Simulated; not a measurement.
In PBE in a plane-wave PAW code, CeO2 in the fluorite structure (Fm-3m) relaxes to a = 5.464 Å. Ce has 8 nearest neighbours from 2.37 Å (cubic); O has 4 nearest neighbours from 2.37 Å (tetrahedral). Against the elements it lies at -3.41 eV/atom, with no fitted shifts.

The Kohn–Sham gap is 1.89 eV (indirect). The valence maximum lies on the K–Γ line, 29 % of the way from K and the conduction minimum at L (4 equivalent valleys). The electron mass is 1.4, 11, 11 mₑ (principal values). The hole mass is 1.1, 1.4, 2.1 mₑ (principal values). The magnetic state found is non-magnetic (starting moments vanished).

The bulk modulus is 174 GPa.

Measured, for comparison: a (Å) 5.391 [0 K or low temperature; 0 K; as given in arXiv:2411.06536] against 5.464; B₀ (GPa) 220 [room temperature; as given in High Pressure Brillouin Spectroscopy and X-ray Diffraction of Cerium Dioxide, PMC8269805] against 174; ΔH_f (eV/atom) -3.76 [room temperature; 298 K; as given in CRC Handbook of Chemistry and Physics, Standard Thermodynamic Properties of Chemical Substances] against -3.41. The calculation is for a static lattice.

The PBE relaxation kept the symmetry of its start. The workflow began spin-polarised and lost its moments. The 4f shell is in the valence. No Hubbard U is applied. The references are the lowest solids computed at this level, not always the standard phases (solids in place of the gases). Scalar-relativistic: spin–orbit coupling is off unless named, which matters more the heavier the elements.

Potentials: the later of the program's two PAW sets.
